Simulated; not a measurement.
With plane-wave PAW r²SCAN, BaTiO$_{3}$ in the tetragonal phase (P4mm; Ba on 1b, Ti on 1a, O on 2c, O on 1a) relaxes to a = 3.973 Å, c = 4.112 Å. Ba has 12 nearest neighbours from 2.79 Å (cuboctahedral). Its formation energy from the elements is -3.38 eV/atom, with no fitted shifts.

It is gapped at this level: 2.23 eV (indirect). The valence maximum lies at A and the conduction minimum at Γ. The screened hybrid HSE06 puts the gap at 3.31 eV. Gap from r²SCAN with spin–orbit coupling: 2.23 eV. Electrons at the band edge weigh 0.46, 0.46, 8.8 mₑ (principal values). The hole mass is 0.84, 0.84, 23 mₑ (principal values).

An equation-of-state fit gives a bulk modulus of 111 GPa. Perturbation theory gives ε∞ = 5.69 (xx = yy), 4.99 (zz). Born charges are Ba +2.76, Ti +6.30, O -3.16 to -2.75 e. Without the LO–TO term the highest mode at Γ lies at 551 cm^-1. Bader charges are Ba +1.58, Ti +2.29, O -1.30 to -1.26 e.

Measured, for comparison: gap (eV) 3.26 [optical gap; temperature not stated; as given in Jiangang He, Cesare Franchini, Journal of Physics Condensed Matter (2017), arXiv:1706.08159] against 2.23 (2.23 with spin–orbit coupling); HSE06 3.31. The calculation is for a static lattice.

The cell was relaxed with r²SCAN under the symmetry of its start. At this level the phase is dynamically unstable (imaginary phonons). No spin polarisation was allowed. The references are the lowest solids computed at this level, not always the standard phases (solids in place of the gases). Spin–orbit coupling is left out wherever it is not named.

Potentials: the earlier of the program's two PAW sets. The files were generated under PBE; for other functionals the program regenerates the frozen cores, and for LDA and PBEsol the local potential too.
